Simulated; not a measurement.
# Sn₂Pt: competing structures

The calculation used DFT PBE, scalar-relativistic, plane waves, PAW. Settings: cutoff 420 eV, Γ-centred meshes no coarser than 0.19 Å⁻¹ for metals and 0.3 Å⁻¹ for insulators (2π included), Gaussian smearing.

Temperature and zero-point effects are left out. Only the structures computed here compete, so a lower one can exist. The k mesh leaves about 4 meV/atom of noise in metals. Spin–orbit coupling is left out. No run is spin-polarised.

```tsv
#	started from	space group	atoms	V (Å³/atom)	ΔE (meV/atom)	gap on mesh (eV)
1	database cell	Fm-3m (No. 225)	3	23.5	0	0.00
2	marcasite type	Pnnm (No. 58)	6	24.2	37	0.00
3	cuprite type	Pn-3m (No. 224)	6	33.1	608	0.00
4	beta-cristobalite type	Fd-3m (No. 227)	6	65.0	691	0.95
5	sites of a reported TbCd2 cell	P6/mmm (No. 191)	3	22.4	698	0.00
```

The lowest structure: Space group Fm-3m (No. 225), cubic, a = 6.554 Å. Around Sn lie 4 Pt at 2.84 Å and 6 Sn at 3.28 Å; Pt is coordinated by 8 Sn at 2.84 Å. Its energy against the elements is -0.44 eV/atom. Energies over the elements count from the lowest elemental structures computed at the same level, with no empirical corrections.

```
Sn Pt
1.0
     0.00000    3.27677    3.27677
     3.27677    0.00000    3.27677
     3.27677    3.27677    0.00000
Sn Pt
2 1
Direct
  0.25000 0.25000 0.25000
  0.75000 0.75000 0.75000
  0.00000 0.00000 0.00000
```

The second: Space group Pnnm (No. 58), orthorhombic, a = 5.930 Å, b = 6.709 Å, c = 3.650 Å. Sn is coordinated by 3 Pt at 2.71 Å and 1 Sn at 3.00 Å; Pt has 6 Sn at 2.71 Å.

Run times: 11 of the runs behind this took 4.2 s to 2.7 min of wall time each (median 30 s), on 1 to 4 threads of various Arm Neoverse and Intel Xeon processors (where recorded). Launch command of the longest: `dft run input.yaml --threads 1 --pin off --max-ram 2560MiB --backend cpu --events-out ev --progress --plain --runs-dir out`. Some hosts were shared with other jobs. The program was a development build.
